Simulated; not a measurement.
# AlH4 (doublet): trial inputs and their diagnosis at distance Al1–H4 along a hydrogen transfer = 2.279 Å

2 inputs are run for AlH4 (doublet) as typed; the log has to tell whether the result can be used and what must change.

Computed with an electronic-structure code, Gaussian basis. Level: the settings change from run to run.

**1. The system**

The geometry derives from fragments relaxed apart (PBE0/def2-TZVP) and kept rigid, so it is no stationary point. A hydrogen atom is moved between rigid fragments.

5 atoms, charge 0, spin multiplicity 2.

Atoms are counted from 1 here; the program's logs count them from 0.

Bond lengths: Al1–H2 1.586 Å, Al1–H3 1.586 Å, H4–H5 0.745 Å. Angles: H2–Al1–H3 120.0°.

**2. Attempt 1**

Contents of in.yaml:

```yaml
crystal:
  periodic: [false, false, false]
  atoms:
    - {symbol: Al, position_ang: [-0.120808, 0.000000, 0.000000]}
    - {symbol: H, position_ang: [-0.913732, 1.373384, 0.000000]}
    - {symbol: H, position_ang: [-0.913732, -1.373384, 0.000000]}
    - {symbol: H, position_ang: [2.158192, 0.000000, 0.000000]}
    - {symbol: H, position_ang: [2.903192, 0.000000, 0.000000]}
basis:
  gaussian: {orbitals: STO-3G}
magnetization: {spin_polarized: false, initial_magnetization: 1}
correlation: {method: fic_mrcisd_q, electrons: outside_noble_gas, active_space: {window: {electrons: 3, orbitals: 3}, places: [1, 2]}}
```

Launch:

```
$ dft run in.yaml --threads 1 --pin off --events-out ev --progress --plain --max-ram 2393MiB
```

Standard output:

```text
Error: invalid value for `correlation.active_space`: name one of window, places and ras
```

Wall time 0.03 s (1 thread of AMD EPYC 7R43, shared host).

**Diagnosis.** The run was refused. The active space is defined twice. Fix: keep one definition.

**3. Attempt 2**

Contents of in.yaml:

```yaml
crystal:
  periodic: [false, false, false]
  atoms:
    - {symbol: Al, position_ang: [-0.120808, 0.000000, 0.000000]}
    - {symbol: H, position_ang: [-0.913732, 1.373384, 0.000000]}
    - {symbol: H, position_ang: [-0.913732, -1.373384, 0.000000]}
    - {symbol: H, position_ang: [2.158192, 0.000000, 0.000000]}
    - {symbol: H, position_ang: [2.903192, 0.000000, 0.000000]}
basis:
  gaussian: {orbitals: STO-3G, fitting: {mean_field: def2-universal-jkfit}}
magnetization: {spin_polarized: false, initial_magnetization: 1}
correlation: {method: sc_nevpt2, electrons: outside_noble_gas, active_space: {window: {electrons: 3, orbitals: 3}, states: [{multiplicity: 2, irrep: 12, weights: [1]}]}}
```

Launched as before.

Standard output:

```text
Functional definition: HF
  name "HF"
  cite "Fock, Z. Phys. 61, 126 (1930) doi:10.1007/BF01340294"
  parent pbe
  exchange = exact_x
  correlation = 0
the irreps are read with x along [-0.000, 0.000, 1.000], y along [0.000, -1.000, 0.000] and z along [1.000, 0.000, 0.000] of the geometry given
200 factors; integrals over basis functions are off by at most 7.0e-3 eV
mean field evaluation 1: about -6562.0120 eV, gradient 9.7e0 eV
mean field evaluation 2: about -6562.8518 eV, gradient 2.4e0 eV
mean field evaluation 4: about -6562.9653 eV, gradient 4.8e-2 eV
mean field -6562.96536336 eV, -241.1845285657 hartree, gradient 1.6e-6 eV, S^2 0.750000; 0 other end points of the search recorded, 0 dependent functions left out
reference -6562.96536336 eV, -241.1845285657 hartree; 9, 8 occupied and 4, 5 virtual orbitals, 200 factors
Error: the irrep 12 is not accepted for these orbitals, which take A1, B1, B2, A2, or 1 to 4
```

Run time: 0.12 s. Hardware: 1 thread of AMD EPYC 7R43, shared host.

Diagnosis: The run stopped with an error. The symmetry label isn't in the molecule's group. Cure: name an irrep that the log lists.

**4. Summary**

| attempt | level | ended | cause | time |
| --- | --- | --- | --- | --- |
| 1 | MRCISD+Q(3,3)/STO-3G | refused | the active space is defined twice | 0.03 s |
| 2 | NEVPT2(3,3)/STO-3G | stopped by an error | the symmetry label isn't in the molecule's group | 0.12 s |

1 refused, 1 stopped by an error.
